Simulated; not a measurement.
In the unnamed program at the LDA level (PAW), Cs in the bcc (W type) structure (Im-3m) relaxes to a = 5.759 Å.

Electronic character: metallic (no gap).

The relaxed-ion elastic constants in GPa are C11 = 2.8, C12 = 2.3, C44 = 1.9. The elastic constants imply a Debye temperature near 45.6 K.

Measured, for comparison: a (Å) 6.039 [static lattice; 0 K; as given in Gábor I. Csonka, John P. Perdew, Adrienn Ruzsinszky et al., Physical Review B (2009), arXiv:0903.4037] against 5.759; C11 (GPa) 2.6 [temperature not stated; as given in arXiv:1601.06701] against 2.8; C12 (GPa) 2.2 [temperature not stated; as given in arXiv:1601.06701] against 2.3. The calculation is for a static lattice.

Symmetry was held in the LDA relaxation. The volume lies 13 % below the measured one (static lattice; 0 K; as given in Gábor I. Csonka, John P. Perdew, Adrienn Ruzsinszky et al., Physical Review B (2009), arXiv:0903.4037). As this level gives no gap, shear constants depend on the k-mesh and smearing (Fermi–Dirac, 0.1 eV here). Scalar-relativistic: spin–orbit coupling is off unless named, which matters more the heavier the elements.

Potentials: the later of the program's two PAW sets.
